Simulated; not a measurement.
fcc Pb, relaxed (plane waves) with several semilocal functionals. Each gives its own volume and its own bulk modulus:

| level | V0 (Å³/atom) | bulk modulus (GPa) | ln V0 | ln B0 |
|---|---|---|---|---|
| LDA | 29.051 | 52.20 | 3.3691 | 3.9551 |
| r²SCAN | 31.131 | 43.75 | 3.4382 | 3.7785 |
| PBE | 32.012 | 39.19 | 3.4661 | 3.6684 |

### Question
Fit a straight line to ln B0 against ln V0. What does it predict for PBEsol, whose volume is 30.018 Å³/atom?

### Answer
With x = ln V0 and y = ln B0: means 3.42447 and 3.80067; Σ(Δx Δy) = -0.01436, Σ(Δx²) = 0.004987, so the slope is -2.88. At x = 3.4018 the line gives y = 3.80067 + (-2.88) × (3.4018 − 3.42447) = 3.8660, or 47.75 GPa. The run with PBEsol gives 47.24 GPa, -1.1 % from the line. The rows used scatter about it by up to 1.8 %, while the largest value lies 33 % above the smallest. For comparison, PBE's own equation of state has B′ = 4.6, the slope −d ln B/d ln V at a fixed functional; the two needn't agree, since functionals also differ at one volume.

Measured: 47 GPa (measured, corrected for temperature and zero-point phonon effects; as tabulated in Levämäki et al. (2014), arXiv:1402.3671).

The program's density-functional and Hartree–Fock values are scalar-relativistic unless marked +SOC, with PAW data made under PBE.

The program is a first-principles code.
